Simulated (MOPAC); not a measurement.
Input for MOPAC: AM1 on C2H7N (SMILES CCN), a point of a torsion scan.

```
AM1 1SCF PRECISE CHARGE=0 THREADS=1
C2H7N

C      1.03351320 1     0.44582139 1    -0.00104388 1
C     -0.09445747 1    -0.56745244 1    -0.18513411 1
N     -1.38312263 1     0.10760757 1    -0.09401350 1
H      2.00016129 1    -0.04090500 1    -0.10337073 1
H      0.94610149 1     1.22904219 1    -0.74794773 1
H      0.97135956 1     0.90260437 1     0.98340929 1
H      0.01271263 1    -1.37555398 1     0.55317851 1
H     -0.00006058 1    -1.01507117 1    -1.17850632 1
H     -2.04771168 1    -0.24552374 1    -0.76829797 1
H     -1.77998937 1     0.04227176 1     0.83353184 1
```

It printed:

```
*******************************************************************************
 **                                                                           **
 **                              MOPAC v23.2.5                                **
 **                                                                           **
 *******************************************************************************
 ** MOPAC's Digital Object Identifier: https://doi.org/10.5281/zenodo.6511958 **
 **                                                                           **
 ** Please cite the open-source release paper for use of this MOPAC version:  **
 ** J. E. Moussa and J. J. P. Stewart (2026)                                  **
 ** MOPAC: An open-source semiempirical molecular orbital program             **
 ** J. Open Source Softw., 11(119), 8025, https://doi.org/10.21105/joss.08025 **
 *******************************************************************************

                              AM1 CALCULATION RESULTS

 *******************************************************************************
 *  AM1        - The AM1 Hamiltonian to be used
 *
 *
 *
 *                 CHARGE ON SYSTEM = 0
 *
 *
 *
 *  PRECISE    - TIGHTER CRITERIA TO BE USED
 *  1SCF       - DO 1 SCF AND THEN STOP
 *  THREADS=1  - MULTI-THREADING NOT USED
 *  T=         - A TIME OF 172800.0 SECONDS REQUESTED
 *  DUMP=N     - RESTART FILE WRITTEN EVERY 7200.0 SECONDS REQUESTED
 *******************************************************************************
AM1 1SCF PRECISE CHARGE=0 THREADS=1
 C2H7N

   ATOM   CHEMICAL          X               Y               Z
  NUMBER   SYMBOL      (ANGSTROMS)     (ANGSTROMS)     (ANGSTROMS)

     1       C          1.03351320  *   0.44582139  *  -0.00104388  *
     2       C         -0.09445747  *  -0.56745244  *  -0.18513411  *
     3       N         -1.38312263  *   0.10760757  *  -0.09401350  *
     4       H          2.00016129  *  -0.04090500  *  -0.10337073  *
     5       H          0.94610149  *   1.22904219  *  -0.74794773  *
     6       H          0.97135956  *   0.90260437  *   0.98340929  *
     7       H          0.01271263  *  -1.37555398  *   0.55317851  *
     8       H         -0.00006058  *  -1.01507117  *  -1.17850632  *
     9       H         -2.04771168  *  -0.24552374  *  -0.76829797  *
    10       H         -1.77998937  *   0.04227176  *   0.83353184  *



          CARTESIAN COORDINATES

    NO.       ATOM           X           Y           Z

     1         C          1.0335      0.4458     -0.0010
     2         C         -0.0945     -0.5675     -0.1851
     3         N         -1.3831      0.1076     -0.0940
     4         H          2.0002     -0.0409     -0.1034
     5         H          0.9461      1.2290     -0.7479
     6         H          0.9714      0.9026      0.9834
     7         H          0.0127     -1.3756      0.5532
     8         H         -0.0001     -1.0151     -1.1785
     9         H         -2.0477     -0.2455     -0.7683
    10         H         -1.7800      0.0423      0.8335

  H: (AM1): M.J.S. DEWAR ET AL, J. AM. CHEM. SOC. 107 3902-3909 (1985)
  C: (AM1): M.J.S. DEWAR ET AL, J. AM. CHEM. SOC. 107 3902-3909 (1985)
  N: (AM1): M.J.S. DEWAR ET AL, J. AM. CHEM. SOC. 107 3902-3909 (1985)

           Empirical Formula: C2 H7 N  =    10 atoms



      MOLECULAR POINT GROUP   :   C1


      RHF CALCULATION, NO. OF DOUBLY OCCUPIED LEVELS = 10


 -------------------------------------------------------------------------------
 AM1 1SCF PRECISE CHARGE=0 THREADS=1
 C2H7N



     1SCF WAS SPECIFIED, SO BFGS WAS NOT USED
     SCF FIELD WAS ACHIEVED


                              AM1 CALCULATION
                                                       MOPAC v23.2.5 Linux




          FINAL HEAT OF FORMATION =         -9.79322 KCAL/MOL =     -40.97483 KJ/MOL


          COSMO AREA              =         91.41 SQUARE ANGSTROMS
          COSMO VOLUME            =         73.37 CUBIC ANGSTROMS

          IONIZATION POTENTIAL    =          9.736459 EV
          HOMO LUMO ENERGIES (EV) =         -9.736  3.569
          NO. OF FILLED LEVELS    =         10
          MOLECULAR WEIGHT        =         45.0840         POINT GROUP:  C1

          MOLECULAR DIMENSIONS (Angstroms)

            Atom       Atom       Distance
            H     9    H     4     4.10722
            H     7    H     5     2.94009
            H     8    H     6     2.62757


          SCF CALCULATIONS        =          1





   ATOM   CHEMICAL          X               Y               Z
  NUMBER   SYMBOL      (ANGSTROMS)     (ANGSTROMS)     (ANGSTROMS)

     1       C          1.03351320  *   0.44582139  *  -0.00104388  *
     2       C         -0.09445747  *  -0.56745244  *  -0.18513411  *
     3       N         -1.38312263  *   0.10760757  *  -0.09401350  *
     4       H          2.00016129  *  -0.04090500  *  -0.10337073  *
     5       H          0.94610149  *   1.22904219  *  -0.74794773  *
     6       H          0.97135956  *   0.90260437  *   0.98340929  *
     7       H          0.01271263  *  -1.37555398  *   0.55317851  *
     8       H         -0.00006058  *  -1.01507117  *  -1.17850632  *
     9       H         -2.04771168  *  -0.24552374  *  -0.76829797  *
    10       H         -1.77998937  *   0.04227176  *   0.83353184  *

                             CARTESIAN COORDINATES

   1    C        1.033513200     0.445821390    -0.001043880
   2    C       -0.094457470    -0.567452440    -0.185134110
   3    N       -1.383122630     0.107607570    -0.094013500
   4    H        2.000161290    -0.040905000    -0.103370730
   5    H        0.946101490     1.229042190    -0.747947730
   6    H        0.971359560     0.902604370     0.983409290
   7    H        0.012712630    -1.375553980     0.553178510
   8    H       -0.000060580    -1.015071170    -1.178506320
   9    H       -2.047711680    -0.245523740    -0.768297970
  10    H       -1.779989370     0.042271760     0.833531840


           Empirical Formula: C2 H7 N  =    10 atoms



      MOLECULAR POINT GROUP   :   C1


                  EIGENVALUES
 -36.12477 -29.85125 -22.83570 -17.13471 -16.11262 -14.19485 -13.30520 -12.71753
 -11.74280  -9.73646   3.56875   4.05120   4.45366   4.65280   4.99972   5.06817
   5.46541   6.22450   6.31317


              NET ATOMIC CHARGES AND DIPOLE CONTRIBUTIONS

  ATOM NO.   TYPE          CHARGE      No. of ELECS.   s-Pop       p-Pop
    1          C          -0.206379        4.2064     1.21577     2.99061
    2          C          -0.068759        4.0688     1.21490     2.85386
    3          N          -0.368838        5.3688     1.58233     3.78650
    4          H           0.067766        0.9322     0.93223
    5          H           0.083871        0.9161     0.91613
    6          H           0.073992        0.9260     0.92601
    7          H           0.052193        0.9478     0.94781
    8          H           0.073130        0.9269     0.92687
    9          H           0.147062        0.8529     0.85294
   10          H           0.145961        0.8540     0.85404
 DIPOLE           X         Y         Z       TOTAL
 POINT-CHG.     0.143    -0.488     0.010     0.508
 HYBRID        -0.377    -0.977     0.236     1.074
 SUM           -0.234    -1.465     0.246     1.504


          ATOMIC ORBITAL ELECTRON POPULATIONS

     Atom    s        px        py        pz
    1  C   1.21577   0.96491   0.99661   1.02910
    2  C   1.21490   0.90048   0.94788   1.00550
    3  N   1.58233   1.05444   1.63320   1.09887
    4  H   0.93223
    5  H   0.91613
    6  H   0.92601
    7  H   0.94781
    8  H   0.92687
    9  H   0.85294
   10  H   0.85404

 **********************
 *                    *
 * JOB ENDED NORMALLY *
 *                    *
 **********************




 == MOPAC DONE ==
```

The run finished.

Cost: about 0.020 core-seconds (a rough figure).
